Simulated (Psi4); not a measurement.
# HNO (nitroxyl): a chain of runs

We compute a geometry optimisation (B97-3c/def2-mTZVP), then vibrational wavenumbers, then a single-point energy (MP2/cc-pVTZ) of HNO (nitroxyl). 

The results are computed with Psi4 1.11.

**What was measured.**

From NIST CCCBDB, for the gas: dipole moment 1.67 D.

The runs below are set against these values where they give the same quantity.

## Step 1: Starting point

HNO has 3 atoms, charge 0, and is taken as a singlet. As SMILES, `N=O`. The shape is that of a PBE0-D4/def2-TZVP optimisation. The run starts from this shape.

Bond lengths: N1–O2 1.190 Å, N1–H3 1.063 Å. Angles: O2–N1–H3 108.9°.

## Step 2: A structure relaxation at B97-3c/def2-mTZVP (density fitting) (run 1)

Contents of hno.in:

```
memory 1600 MB

molecule mol {
  0 1
  N     -0.53611530     0.59108743    -0.22140031
  O      1.42731014     0.75059922     0.86265998
  H     -0.89119484    -1.34166775    -0.64127856
  units bohr
}

set globals {
  reference rks
  geom_maxiter 60
}

e, wfn = optimize("b97-3c", return_wfn=True)
```

On the command line:

```console
$ psi4 -n 1 hno.in hno.out
```

hno.out:

```text
[...]
  Running in cs symmetry.
[...]
  Nuclear repulsion =   30.697191757255840
[...]
  Multiplicity = 1
[...]
  Nalpha       = 8
  Nbeta        = 8
[...]
    Number of basis functions: 46
[...]
   @DF-RKS iter   1:  -130.33696313873673   -1.80437e-01   1.24405e-02 DIIS/ADIIS
[...]
   @DF-RKS iter   7:  -130.42004886149888   -1.29887e-11   5.73569e-09 DIIS
[...]
  @DF-RKS Final Energy:  -130.42004886149888
   => Energetics <=
    Nuclear Repulsion Energy =             30.3628075430799029
    One-Electron Energy =                -238.0025696198720198
    Two-Electron Energy =                  92.8756581994048105
    DFT Exchange-Correlation Energy =     -15.6473089507644900
    Empirical Dispersion Energy =          -0.0086360333470656
    VV10 Nonlocal Energy =                  0.0000000000000000
    Total Energy =                       -130.4200488614988842
[...]
  -Total Gradient:
     Atom            X                  Y                   Z
    ------   -----------------  -----------------  -----------------
       1        0.000200703117     0.000204705980     0.000000000000
       2       -0.000107524864     0.000037274508     0.000000000000
       3       -0.000094554971    -0.000233830787     0.000000000000
[...]
    Final optimized geometry and variables:
    Molecular point group: cs
    Full point group: Cs
    Geometry (in Bohr), charge = 0, multiplicity = 1:
    N           -1.153946790830    -0.018239272686     0.000000000000
    O            1.115109666812     0.140675545752     0.000000000000
    H           -1.664258724775    -1.979200153158     0.000000000000
    Psi4 run time: 0:00:24.03
[...]
```

The script printed:

```text
Optimizer: Optimization complete!
```

Wall time 28 s (1 thread of AMD EPYC, shared host); peak memory 0.31 GiB.

The path in brief:

```
step  energy from the first frame kept (eV)  largest force (eV/Å)
   0                                 0.0000                1.1462
   1                                -0.0084                0.2756
   2                                -0.0087                0.1381
   3                                -0.0091                0.0147
```

After the run. Bond lengths: N1–O2 1.204 Å, N1–H3 1.072 Å. Angles: O2–N1–H3 108.6°.

## Step 3: The harmonic vibrations at B97-3c/def2-mTZVP (density fitting) (run 2)

Contents of calc.py:

```python
import psi4

psi4.set_memory('1600 MB')
psi4.set_num_threads(1)
psi4.core.set_output_file('psi4.out', False)

molecule = psi4.geometry("""
N     -0.54816420     0.59240835    -0.22778192
O      1.43845008     0.75048205     0.86869009
H     -0.90058300    -1.35816506    -0.64831212
units bohr
""")

psi4.set_options({
    'reference': 'rks',
    't': 600.0,
    'rotational_symmetry_number': 1,
})

energy_value, wavefunction = psi4.frequency('b97-3c', return_wfn=True)
print('E =', round(energy_value, 9))
print('wavenumbers / cm^-1:', wavefunction.frequencies().np.round(1))
for k in ('ZPVE', 'ENTHALPY', 'GIBBS FREE ENERGY'):
    print(f'{k}: {psi4.variable(k):.8f} Eh')
```

On the command line:

```console
$ python calc.py
```

psi4.out:

```text
[...]
  Running in cs symmetry.
[...]
  Nuclear repulsion =   30.362801299669769
[...]
  Multiplicity = 1
[...]
  Nalpha       = 8
  Nbeta        = 8
[...]
    Number of basis functions: 46
[...]
   @DF-RKS iter   1:  -130.33981935536301   -2.09911e-01   1.22261e-02 ADIIS/DIIS
[...]
  Running in c1 symmetry.
[...]
   @DF-RKS iter  11:  -130.42004886026103   -2.84217e-14   6.28057e-10 DIIS
[...]
  @DF-RKS Final Energy:  -130.42004886026103
   => Energetics <=
    Nuclear Repulsion Energy =             30.3627887924775806
    One-Electron Energy =                -238.0025333676620676
    Two-Electron Energy =                  92.8756393408766883
    DFT Exchange-Correlation Energy =     -15.6473076243797937
    Empirical Dispersion Energy =          -0.0086360015734242
    VV10 Nonlocal Energy =                  0.0000000000000000
    Total Energy =                       -130.4200488602610335
[...]
  -Total Gradient:
     Atom            X                  Y                   Z
    ------   -----------------  -----------------  -----------------
       1        0.000200113995     0.000205851913    -0.000000501372
       2       -0.000106636172     0.000037326905    -0.000000096501
       3       -0.000094854381    -0.000235028924     0.000000577660
[...]
  ==> Harmonic Vibrational Analysis <==
[...]
  Freq [cm^-1]                1554.8335           1625.2772           2684.7432
[...]
  IR activ [km/mol]            15.4825             88.8229             254.1981
[...]
  Total E_0, Enthalpy at 0 [K]                                                         -130.40668774 [Eh]
[...]
  Total H, Enthalpy at  600.00 [K]                                                     -130.39873996 [Eh]
[...]
  Total G, Gibbs energy at  600.00 [K]                                                 -130.45490739 [Eh]
[...]
```

Standard output:

```text
E = -130.420048862
wavenumbers / cm^-1: [1554.8 1625.3 2684.7]
ZPVE: 0.01336112 Eh
ENTHALPY: -130.39873996 Eh
GIBBS FREE ENERGY: -130.45490739 Eh
```

Run time: 73 s. Hardware: 1 thread of AMD EPYC, shared host; peak memory 0.31 GiB.

## Step 4: A single-point energy at MP2/cc-pVTZ (density fitting, density fitting for correlation) (run 3)

Contents of run.py:

```python
import psi4

psi4.set_memory('1600 MB')
psi4.set_num_threads(1)
psi4.set_output_file('psi4.out', False)

m = psi4.geometry("""
0 1
N     -0.54816420     0.59240835    -0.22778192
O      1.43845008     0.75048205     0.86869009
H     -0.90058300    -1.35816506    -0.64831212
units au
symmetry c1
""")

psi4.set_options({
    'reference': 'rhf',
    'freeze_core': 'true',
})

e = psi4.energy("mp2/cc-pVTZ")
print('E =', round(e, 9))
```

On the command line:

```console
$ python run.py
```

psi4.out:

```text
[...]
  Running in c1 symmetry.
[...]
  Nuclear repulsion =   30.362801299669769
[...]
  Multiplicity = 1
[...]
  Nalpha       = 8
  Nbeta        = 8
[...]
    Number of basis functions: 74
[...]
   @DF-RHF iter   1:  -129.80355984763034   -6.69126e-01   3.68696e-03 DIIS/ADIIS
[...]
   @DF-RHF iter  11:  -129.83631504723161   -9.77707e-12   8.35591e-09 DIIS
[...]
    Orbital Energies [Eh]
    ---------------------
    Doubly Occupied:
       1A    -20.650199     2A    -15.710552     3A     -1.529401
       4A     -0.985469     5A     -0.742355     6A     -0.663387
       7A     -0.594561     8A     -0.424176
[...]
  @DF-RHF Final Energy:  -129.83631504723161
   => Energetics <=
    Nuclear Repulsion Energy =             30.3628012996697692
    One-Electron Energy =                -237.7980319347028058
    Two-Electron Energy =                  77.5989155878014287
    Total Energy =                       -129.8363150472316079
[...]
 Multipole Moments:
 ------------------------------------------------------------------------------------
     Multipole            Electronic (a.u.)      Nuclear  (a.u.)        Total (a.u.)
 ------------------------------------------------------------------------------------
 L = 1.  Multiply by 2.5417464519 to convert [e a0] to [Debye]
 Dipole X            :          0.3878189           -0.8210092           -0.4331903
 Dipole Y            :          0.3342429           -0.9814703           -0.6472274
 Dipole Z            :          0.0000000            0.0000000            0.0000000
 Magnitude           :                                                    0.7788178
[...]
```

Standard output:

```text
E = -130.27229909
```

It took 8.7 s on 1 thread of AMD EPYC, shared host; peak memory 0.21 GiB.

## Step 5: Summary of results

```
                                                                        quantity             value
                               run 1, B97-3c/def2-mTZVP: total energy at the end     -130.42005 Eh
                                         run 1, B97-3c/def2-mTZVP: dipole moment            1.55 D
                                           run 1, B97-3c/def2-mTZVP: HOMO energy          -5.48 eV
                                           run 1, B97-3c/def2-mTZVP: LUMO energy          -4.21 eV
                                         run 1, B97-3c/def2-mTZVP: HOMO–LUMO gap           1.27 eV
                            run 2, B97-3c/def2-mTZVP: lowest harmonic wavenumber         1555 cm⁻¹
                           run 2, B97-3c/def2-mTZVP: highest harmonic wavenumber         2685 cm⁻¹
                                     run 2, B97-3c/def2-mTZVP: zero-point energy       35.1 kJ/mol
run 2, B97-3c/def2-mTZVP: ideal-gas entropy at 600 K (symmetry number 1 as used)  58.7 cal/(mol K)
                                                run 3, MP2/cc-pVTZ: total energy     -130.27230 Eh
                         run 3, MP2/cc-pVTZ: HOMO energy (Hartree–Fock orbitals)         -11.54 eV
                         run 3, MP2/cc-pVTZ: LUMO energy (Hartree–Fock orbitals)           2.39 eV
                       run 3, MP2/cc-pVTZ: HOMO–LUMO gap (Hartree–Fock orbitals)          13.93 eV
                 run 3, MP2/cc-pVTZ: correlation energy (2 core orbitals frozen)        -436.0 mEh
```

In words: The optimisation (run 1, B97-3c/def2-mTZVP) took 4 steps and changed the energy by -0.009 eV. At B97-3c/def2-mTZVP: The measured dipole moment is 1.67 D (NIST CCCBDB); the computed value is 0.12 D (7 %) too low. All 3 modes (run 2, B97-3c/def2-mTZVP) are real, so the shape is a minimum at this level.
